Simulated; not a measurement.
**How far a parabola holds: energy against volume of rock-salt AgCl**

Results of BLYP (plane waves, PAW) for rock-salt AgCl. Run with plane-wave cutoff 520 eV, 10×10×10 k mesh, Fermi–Dirac smearing 0.01 eV, no spin polarisation, scalar-relativistic PAW data made under PBE. The cell has no free parameter but its volume, all volumes share cutoff and mesh, and the runs aren't spin-polarised. Energies are free energies at the run's smearing, counted from the lowest row; static lattice.

```csv
V (Å³/atom),E (meV/atom)
22.455,?
22.933,4.52
23.411,1.08
23.888,0.00
24.366,0.99
24.844,3.82
```

Q: Fit E against V with a parabola, and predict the withheld value at V = 22.455.

A: With u = V - 23.9, the rows have u = -0.9670, -0.4890, -0.0120, 0.4660, 0.9440. Least squares gives E = -0.007 - 0.2068·u + 4.5716·u². Residuals (row less fit): 0.052, -0.107, 0.004, 0.101, -0.052; standard error 0.116 (degrees of freedom: 2). The fitted curve has its minimum at V = 23.9, where E = -0.01. Its curvature is d²E/dV² = 2 × 4.5716 meV/Å⁶, so B = V0·d²E/dV² × 0.1602 = 35.0 GPa. At the withheld row, u = -1.4450, so E = -0.007 - 0.2068 × (-1.4450) + 4.5716 × (-1.4450)² = 9.837 meV/atom. The calculation gives 10.62 meV/atom, 0.783 meV/atom above the prediction (7.4 % of the range of E once this row is included). The row lies outside the fitted rows, so this is an extrapolation. From the scatter of the fitted rows alone, a prediction at this place has a standard error of 0.275 meV/atom, so the miss is 2.8 times that.

The residuals are curvature that a parabola lacks, not noise. A solid that stiffens under compression and softens on expansion lies above the parabola at the compressed end and under it at the expanded end, as this row does. A third-order Birch-Murnaghan fit to the whole scan has B0 = 34.8 GPa. Only scans are tabulated whose curvature falls smoothly with volume, and where the parabola meets the shown rows within 5 % of their range and misses the end by 0.1 meV or more.

Measured, for comparison: bulk modulus 44 GPa (temperature not stated, not corrected to a static lattice, sources range from 44.0 to 53.5; as tabulated in Toher et al. (2017), arXiv:1611.05714). Computed less measured: bulk modulus -21 % (against room or unstated temperature, where such soft solids are markedly softer).

Note: the cell's volume is over a tenth larger than the published one. The phase is the same, rock salt; BLYP is known to overestimate the volumes of such solids, which also lowers the bulk modulus.
